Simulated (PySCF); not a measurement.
**B3LYP/6-31G(d) (spherical functions) run of C2H5NO2 (SMILES N/C(O)=C\O)**

Aim: the vertical ionisation energy of C2H5NO2 at B3LYP/6-31G* (spherical functions), from 2 runs. Input form: a Python script.

The results are computed with PySCF 2.14.0.

2 further runs of the same task are left out: 2 set aside as unsound or not needed.

### 1 The structure to begin with

C2H5NO2 has 10 atoms, charge 0, and is taken as a singlet. As SMILES, `N/C(O)=C\O`. The shape is that of a PBE0-D4/def2-TZVP optimisation. This is one conformer, not always the lowest.

Bond lengths: N1–C2 1.405 Å, C2–O3 1.373 Å, C2–C4 1.332 Å, C4–O5 1.357 Å, N1–H6 1.014 Å, N1–H7 1.014 Å, O3–H8 0.962 Å, C4–H9 1.083 Å, O5–H10 0.970 Å. Some angles: N1–C2–O3 115.0°, N1–C2–C4 119.5°, O3–C2–C4 125.5°, C2–C4–O5 123.1°, C2–N1–H6 111.4°, C2–N1–H7 111.4°, C2–O3–H8 109.4°, C2–C4–H9 123.4°, O5–C4–H9 113.5°, C4–O5–H10 105.2°.

### 2 The energy at B3LYP/6-31G(d) (spherical functions)

The input, calc.py:

```python
# NC(O)=CO
from pyscf import gto, dft

mol = gto.M(
    atom='''
N      1.184291     2.189437     0.184815
C      0.058015    -0.038361    -0.719608
O      0.111305    -0.326167    -3.297005
C     -0.950721    -1.667872     0.912360
O     -0.951477    -1.290872     3.448561
H      0.316151     3.747894    -0.515706
H      3.034900     2.287136    -0.303490
H     -0.692207    -1.894828    -3.745059
H     -1.848530    -3.418515     0.345820
H     -0.104691     0.315395     3.694415
''',
    basis='6-31g*',
    max_memory=1860,
    unit='bohr',
    spin=0,
    verbose=3,
)

myscf = dft.RKS(mol)
myscf.xc = 'b3lyp'
myscf.grids.level = 5
myscf.conv_tol = 1e-10
myscf.kernel()
if not myscf.converged:
    myscf = myscf.newton().run(myscf.mo_coeff, myscf.mo_occ)

energy = myscf.e_tot
print('E = %.10f Eh' % energy)
```

Launch:

```console
$ OMP_NUM_THREADS=1 python calc.py
```

The log of the run:

```text
converged SCF energy = -284.365040510843
E = -284.3650405108 Eh
```

Run time: 22 s. Hardware: 1 thread of Arm Neoverse V1, shared host; peak memory 0.41 GiB.

### 3 The doublet cation, same level

The input, run.py:

```python
from pyscf import gto, dft

system = gto.M(
    atom='''
N        0.626700       1.158600       0.097800
C        0.030700      -0.020300      -0.380800
O        0.058900      -0.172600      -1.744700
C       -0.503100      -0.882600       0.482800
O       -0.503500      -0.683100       1.824900
H        0.167300       1.983300      -0.272900
H        1.606000       1.210300      -0.160600
H       -0.366300      -1.002700      -1.981800
H       -0.978200      -1.809000       0.183000
H       -0.055400       0.166900       1.955000
''',
    max_memory=1860,
    charge=1,
    basis='6-31g*',
    spin=1,
    verbose=4,
)

myscf = dft.UKS(system, xc='b3lyp')
myscf.conv_tol = 1e-10
myscf.grids.level = 5
myscf.kernel()
if not myscf.converged:
    myscf = myscf.newton().run(myscf.mo_coeff, myscf.mo_occ)

e_tot = myscf.e_tot
print('Final energy', e_tot)
```

Launch:

```console
$ OMP_NUM_THREADS=1 python run.py
```

The log of the run:

```text
PySCF version 2.14.0

[INPUT] num. atoms = 10
[INPUT] num. electrons = 39
[INPUT] charge = 1
[INPUT] spin (= nelec alpha-beta = 2S) = 1
[INPUT] symmetry False subgroup None
[INPUT] Mole.unit = angstrom
[INPUT] Symbol           X                Y                Z      unit          X                Y                Z       unit  Magmom
[INPUT]  1 N      0.626700000000   1.158600000000   0.097800000000 AA    1.184291362265   2.189436687921   0.184815214982 Bohr   0.0
[INPUT]  2 C      0.030700000000  -0.020300000000  -0.380800000000 AA    0.058014592024  -0.038361440329  -0.719607708234 Bohr   0.0
[INPUT]  3 O      0.058900000000  -0.172600000000  -1.744700000000 AA    0.111304868737  -0.326166729100  -3.297005169529 Bohr   0.0
[INPUT]  4 C     -0.503100000000  -0.882600000000   0.482800000000 AA   -0.950721213269  -1.667872277541   0.912359772940 Bohr   0.0
[INPUT]  5 O     -0.503500000000  -0.683100000000   1.824900000000 AA   -0.951477103719  -1.290871915690   3.448561204719 Bohr   0.0
[INPUT]  6 H      0.167300000000   1.983300000000  -0.272900000000 AA    0.316151180640   3.747893822850  -0.515706259394 Bohr   0.0
[INPUT]  7 H      1.606000000000   1.210300000000  -0.160600000000 AA    3.034900156051   2.287135528561  -0.303490015605 Bohr   0.0
[INPUT]  8 H     -0.366300000000  -1.002700000000  -1.981800000000 AA   -0.692206679428  -1.894828385101  -3.745059233663 Bohr   0.0
[INPUT]  9 H     -0.978200000000  -1.809000000000   0.183000000000 AA   -1.848530095050  -3.418514559338   0.345819880795 Bohr   0.0
[INPUT] 10 H     -0.055400000000   0.166900000000   1.955000000000 AA   -0.104690827301   0.315395290190   3.694414573525 Bohr   0.0

nuclear repulsion = 179.722977908162
number of shells = 40
number of NR pGTOs = 155
number of NR cGTOs = 80
basis = 6-31g*
ecp = {}

******** <class 'pyscf.dft.uks.UKS'> ********
method = UKS
initial guess = minao
damping factor = 0
level_shift factor = 0
DIIS = <class 'pyscf.scf.diis.CDIIS'>
diis_start_cycle = 1
diis_space = 8
diis_damp = 0
SCF conv_tol = 1e-10
SCF conv_tol_grad = None
SCF max_cycles = 50
direct_scf = True
direct_scf_tol = 1e-13
number electrons alpha = 20  beta = 19
XC library pyscf.dft.libxc version 7.0.0
    S. Lehtola, C. Steigemann, M. J.T. Oliveira, and M. A.L. Marques.,  SoftwareX 7, 1–5 (2018)
XC functionals = b3lyp
    P. J. Stephens, F. J. Devlin, C. F. Chabalowski, and M. J. Frisch.,  J. Phys. Chem. 98, 11623 (1994)
radial grids:
    Treutler-Ahlrichs [JCP 102, 346 (1995); DOI:10.1063/1.469408] (M4) radial grids

becke partition: Becke, JCP 88, 2547 (1988); DOI:10.1063/1.454033
pruning grids: <function nwchem_prune>
grids dens level: 5
symmetrized grids: False
atomic radii adjust function: <function treutler_atomic_radii_adjust>
small_rho_cutoff = 0
Set gradient conv threshold to 1e-05
tot grids = 331728
init E= -285.079556324583
[... the frontier-level lines of each cycle are left out ...]


cycle= 1 E= -283.938447111182  delta_E= 1.14  |g|= 0.588  |ddm|= 2.14
cycle= 2 E= -283.504153684934  delta_E= 0.434  |g|= 1.21  |ddm|= 1.28
cycle= 3 E= -284.074114566939  delta_E= -0.57  |g|= 0.0956  |ddm|= 0.894
cycle= 4 E= -284.076768610789  delta_E= -0.00265  |g|= 0.0635  |ddm|= 0.118
cycle= 5 E= -284.078298243989  delta_E= -0.00153  |g|= 0.0172  |ddm|= 0.0506
cycle= 6 E= -284.078401287349  delta_E= -0.000103  |g|= 0.00974  |ddm|= 0.0187
cycle= 7 E= -284.078442611519  delta_E= -4.13e-05  |g|= 0.0025  |ddm|= 0.00804
cycle= 8 E= -284.078447168408  delta_E= -4.56e-06  |g|= 0.00125  |ddm|= 0.00366
cycle= 9 E= -284.078448396845  delta_E= -1.23e-06  |g|= 0.000202  |ddm|= 0.00218
cycle= 10 E= -284.078448414395  delta_E= -1.75e-08  |g|= 0.000156  |ddm|= 0.000336
cycle= 11 E= -284.078448426541  delta_E= -1.21e-08  |g|= 3.57e-05  |ddm|= 0.000143
cycle= 12 E= -284.078448427275  delta_E= -7.34e-10  |g|= 2.02e-05  |ddm|= 7.08e-05
cycle= 13 E= -284.078448427482  delta_E= -2.07e-10  |g|= 2.45e-06  |ddm|= 2.42e-05
cycle= 14 E= -284.078448427488  delta_E= -6.25e-12  |g|= 1.45e-06  |ddm|= 4.64e-06
Extra cycle  E= -284.078448427488  delta_E= 5.12e-13  |g|= 2.22e-06  |ddm|= 2.89e-06
converged SCF energy = -284.078448427488  <S^2> = 0.7531401  2S+1 = 2.0031376
Final energy -284.07844842748796
```

Wall time 46 s (1 thread of Arm Neoverse V1, shared host); peak memory 0.43 GiB.

### 4 Results

At B3LYP/6-31G* (spherical functions):

| quantity | value |
| --- | --- |
| singlet C2H5NO2: total energy | -284.36504 Eh |
| singlet C2H5NO2: dipole moment | 1.65 D |
| singlet C2H5NO2: HOMO energy | -5.08 eV |
| singlet C2H5NO2: LUMO energy | 1.71 eV |
| singlet C2H5NO2: HOMO–LUMO gap | 6.79 eV |
| doublet cation: total energy | -284.07845 Eh |
| doublet cation: HOMO energy (highest over α and β) | -13.34 eV |
| doublet cation: LUMO energy (lowest over α and β) | -10.51 eV |
| doublet cation: ⟨S²⟩ | 0.753 |
| vertical ionisation energy (to the doublet cation) | 7.799 eV |

What this shows: The vertical ionisation energy comes to 7.80 eV (180 kcal/mol). −ε(HOMO) before ionisation, 5.08 eV, is 2.72 eV below this ionisation energy. Mulliken charges (singlet C2H5NO2) run from -0.76 on N1 to +0.42 on H10; they depend strongly on the basis. Mulliken charges (doublet cation) run from -0.75 on N1 to +0.48 on H10.
